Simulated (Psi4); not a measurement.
# r2SCAN/aug-cc-pVDZ run of CH2F2 (difluoromethane)

Aim: the vertical electron affinity of CH2F2 (difluoromethane) at r2SCAN/aug-cc-pVDZ, from 2 runs. The job is set up through a Python script.

The results are computed with Psi4 1.11.

**The experiment to reproduce.**

NIST CCCBDB quotes, for the gas: dipole moment 1.97 D.

The runs below are set against these values where they give the same quantity.

## 1. Starting point

The species is CH2F2 (5 atoms), meant as a singlet with charge 0. As SMILES, `FCF`. The coordinates come from a PBE0-D4/def2-TZVP relaxation.

Bond lengths: F1–C2 1.351 Å, C2–F3 1.351 Å, C2–H4 1.093 Å, C2–H5 1.094 Å. Angles: F1–C2–F3 108.6°, F1–C2–H4 108.8°, F1–C2–H5 108.8°, F3–C2–H4 108.8°, F3–C2–H5 108.8°, H4–C2–H5 113.0°.

## 2. Energy and forces at r2SCAN/aug-cc-pVDZ

Input file job.py:

```python
import psi4

psi4.set_memory('1600 MB')
psi4.set_num_threads(1)
psi4.core.set_output_file('ch2f2.out', False)

m = psi4.geometry("""
F     -2.02824305     0.36131564     1.31959575
C      0.01908623    -0.03193637    -0.15552446
F      2.06074634    -0.33863892     1.34775267
H     -0.26966392    -1.76292550    -1.24627438
H      0.31237173     1.63310132    -1.34378425
units au
symmetry c1
no_reorient
no_com
""")

options = {'basis': 'aug-cc-pVDZ', 'reference': 'rks', 'puream': True, 'e_convergence': 1e-09, 'd_convergence': 1e-08, 'scf_type': 'pk', 'dft_radial_points': 99, 'dft_spherical_points': 590}
psi4.set_options(options)

result = psi4.gradient("r2scan")
print('gradient / Eh bohr^-1')
print(result.np.round(6))
```

Command:

```console
$ python job.py
```

ch2f2.out:

```text
[...]
  Running in c1 symmetry.
[...]
  Nuclear repulsion =   77.468210557766199
[...]
  Multiplicity = 1
[...]
  Nalpha       = 13
  Nbeta        = 13
[...]
    Number of basis functions: 87
[...]
   @RKS iter   1:  -238.83221322051622   -2.75559e-01   4.80623e-03 DIIS/ADIIS
[...]
   @RKS iter  11:  -238.90849202020146   -2.33058e-12   1.30740e-09 DIIS
[...]
    Orbital Energies [Eh]
    ---------------------
    Doubly Occupied:
       1A    -24.529629     2A    -24.529618     3A    -10.211215
       4A     -1.228976     5A     -1.172307     6A     -0.679351
       7A     -0.517474     8A     -0.517345     9A     -0.516323
      10A     -0.389203    11A     -0.383049    12A     -0.370361
      13A     -0.312601
[...]
  @RKS Final Energy:  -238.90849202020146
   => Energetics <=
    Nuclear Repulsion Energy =             77.4682105577661986
    One-Electron Energy =                -484.5909067751891257
    Two-Electron Energy =                 195.1893867627704822
    DFT Exchange-Correlation Energy =     -26.9751825655490229
    Empirical Dispersion Energy =           0.0000000000000000
    VV10 Nonlocal Energy =                  0.0000000000000000
    Total Energy =                       -238.9084920202014644
[...]
 Multipole Moments:
 ------------------------------------------------------------------------------------
     Multipole            Electronic (a.u.)      Nuclear  (a.u.)        Total (a.u.)
 ------------------------------------------------------------------------------------
 L = 1.  Multiply by 2.5417464519 to convert [e a0] to [Debye]
 Dipole X            :         -0.4483904            0.4497548            0.0013644
 Dipole Y            :          0.0962664           -0.1173519           -0.0210855
 Dipole Z            :        -21.2077095           20.4829304           -0.7247792
 Magnitude           :                                                    0.7250871
[...]
  -Total Gradient:
     Atom            X                  Y                   Z
    ------   -----------------  -----------------  -----------------
       1        0.012592085952    -0.002430624818    -0.009606602301
       2       -0.000049286944     0.000347377858     0.014360433281
       3       -0.012552221077     0.001875038140    -0.009783356895
       4        0.000786912370     0.004674840458     0.002415188331
       5       -0.000777544492    -0.004465740567     0.002641677224
[...]
```

The script printed:

```text
gradient / Eh bohr^-1
[[ 1.2592e-02 -2.4310e-03 -9.6070e-03]
 [-4.9000e-05  3.4700e-04  1.4360e-02]
 [-1.2552e-02  1.8750e-03 -9.7830e-03]
 [ 7.8700e-04  4.6750e-03  2.4150e-03]
 [-7.7800e-04 -4.4660e-03  2.6420e-03]]
```

Wall time 49 s (1 thread of AMD EPYC 7R43 (Zen 3), shared host); peak memory 0.93 GiB.

## 3. The doublet anion: a single-point energy at U-r2SCAN/aug-cc-pVDZ

Input file job.py:

```python
import psi4

psi4.set_memory(1600000000)
psi4.set_num_threads(1)
psi4.core.set_output_file('ch2f2.out', False)

mol = psi4.geometry("""
-1 2
F     -1.073300     0.191200     0.698300
C      0.010100    -0.016900    -0.082300
F      1.090500    -0.179200     0.713200
H     -0.142700    -0.932900    -0.659500
H      0.165300     0.864200    -0.711100
symmetry c1
""")

options = {'basis': 'aug-cc-pVDZ', 'reference': 'uks', 'puream': True, 'e_convergence': 1e-09, 'd_convergence': 1e-08, 'scf_type': 'pk', 'dft_radial_points': 99, 'dft_spherical_points': 590, 'maxiter': 100}
psi4.set_options(options)

E, wfn = psi4.energy('R2SCAN', molecule=mol, return_wfn=True)
psi4.oeprop(wfn, 'QUADRUPOLE', 'WIBERG_LOWDIN_INDICES', 'DIPOLE')
print(f'total energy {E:.8f} hartree = {E * 27.211386:.5f} eV')
```

Command:

```console
$ python job.py
```

ch2f2.out:

```text
[...]
  Running in c1 symmetry.
[...]
  Nuclear repulsion =   77.468210530799951
[...]
  Multiplicity = 2
[...]
  Nalpha       = 14
  Nbeta        = 13
[...]
    Number of basis functions: 87
[...]
   @UKS iter   1:  -238.47782960577777    7.88243e-02   8.26427e-03 ADIIS/DIIS
[...]
   @UKS iter  14:  -238.88381626546561   -8.83915e-12   3.91828e-09 DIIS
[...]
   @S^2 Observed:                7.501068982E-01
[...]
    Orbital Energies [Eh]
    ---------------------
    Alpha Occupied:
       1A    -24.392141     2A    -24.392131     3A    -10.060896
       4A     -1.090832     5A     -1.034705     6A     -0.535986
       7A     -0.380089     8A     -0.374627     9A     -0.373820
      10A     -0.252652    11A     -0.244385    12A     -0.234031
      13A     -0.169324    14A      0.069828
    Alpha Virtual:
      15A      0.088162    16A      0.125071    17A      0.129209
      18A      0.187995    19A      0.205191    20A      0.254403
      21A      0.265671    22A      0.287443    23A      0.293002
      24A      0.296225    25A      0.309651    26A      0.322980
[...]
  @UKS Final Energy:  -238.88381626546561
   => Energetics <=
    Nuclear Repulsion Energy =             77.4682105307999507
    One-Electron Energy =                -488.2067378853924424
    Two-Electron Energy =                 198.9141537666941986
    DFT Exchange-Correlation Energy =     -27.0594426775672936
    Empirical Dispersion Energy =           0.0000000000000000
    VV10 Nonlocal Energy =                  0.0000000000000000
    Total Energy =                       -238.8838162654656117
[...]
 Multipole Moments:
 ------------------------------------------------------------------------------------
     Multipole            Electronic (a.u.)      Nuclear  (a.u.)        Total (a.u.)
 ------------------------------------------------------------------------------------
 L = 1.  Multiply by 2.5417464519 to convert [e a0] to [Debye]
 Dipole X            :         -0.0105621            0.0050676           -0.0054944
 Dipole Y            :          0.1581764           -0.0757344            0.0824420
 Dipole Z            :          5.4482267           -2.6109082            2.8373185
 Magnitude           :                                                    2.8385213
 L = 2.  Multiply by 1.3450342976 to convert [e a0^2] to [Debye ang]
 Quadrupole XX       :       -104.2506485           75.4087096          -28.8419389
 Quadrupole XY       :         10.7952559          -11.8922736           -1.0970177
[...]
```

The script printed:

```text
total energy -238.88381627 hartree = -6500.35973 eV
```

It took 95 s on 1 thread of AMD EPYC 7R43 (Zen 3), shared host; peak memory 0.91 GiB.

## 4. Results

At r2SCAN/aug-cc-pVDZ:

```
                                         quantity          value
                      singlet CH2F2: total energy  -238.90849 Eh
                     singlet CH2F2: dipole moment         1.84 D
                       singlet CH2F2: HOMO energy       -8.51 eV
                       singlet CH2F2: LUMO energy        0.28 eV
                     singlet CH2F2: HOMO–LUMO gap        8.78 eV
          singlet CH2F2: largest force on an atom     0.824 eV/Å
                      doublet anion: total energy  -238.88382 Eh
doublet anion: HOMO energy (highest over α and β)        1.90 eV
 doublet anion: LUMO energy (lowest over α and β)        2.36 eV
                              doublet anion: ⟨S²⟩          0.750
vertical electron affinity (to the doublet anion)      -0.671 eV
```

The anion lies 0.67 eV (15.5 kcal/mol) above the neutral: the electron isn't bound at this level, and such a value depends on the basis. The largest force (singlet CH2F2) is 0.82 eV/Å: the shape isn't a stationary point for this species at this level. At r2SCAN/aug-cc-pVDZ: The measured dipole moment is 1.97 D (NIST CCCBDB); the computed value is 0.13 D (6 %) too low. The HOMO (doublet anion) lies at positive energy, 1.90 eV, as semi-local functionals often give for anions; only total energies tell whether the electron is bound.
